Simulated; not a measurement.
In plane-wave PAW r²SCAN+D4, SnS in the orthorhombic phase (Pnma; Sn on 4c, S on 4c) relaxes to a = 11.411 Å, b = 3.959 Å, c = 4.527 Å. Sn has 3 nearest neighbours from 2.63 Å (trigonal pyramidal); S has 3 nearest neighbours from 2.63 Å (trigonal pyramidal). Against the elements it lies at -50 kJ/mol of atoms, with no fitted shifts.

The Kohn–Sham gap is 1.20 eV (indirect). HSE06 on the same cell gives 1.39 eV. Gap from r²SCAN+D4 with spin–orbit coupling: 1.18 eV. The electron mass is 0.21, 0.24, 0.51 mₑ (principal values). The hole mass is 0.30, 0.50, 3.9 mₑ (principal values).

The elastic constants imply a Debye temperature near 210 K. Without the LO–TO term the highest mode at Γ lies at 295 cm⁻¹. Bader charges are Sn +1.02, S -1.02 e.

Measured, for comparison: gap (eV) 1.08 [compiled measured gap; temperature not stated; as given in Manish Kothakonda, Aaron D. Kaplan, Eric B. Isaacs et al., ACS Materials Au (2022), arXiv:2208.02841] against 1.20 (1.18 with spin–orbit coupling); HSE06 1.39. The calculation is for a static lattice.

The r²SCAN+D4 relaxation kept the symmetry of its start; of distortions, only those at the zone centre were tested. The references are the lowest solids computed at this level, not always the standard phases. Scalar-relativistic: spin–orbit coupling is off unless named, which matters more the heavier the elements.

Potentials: the later of the program's two PAW sets.
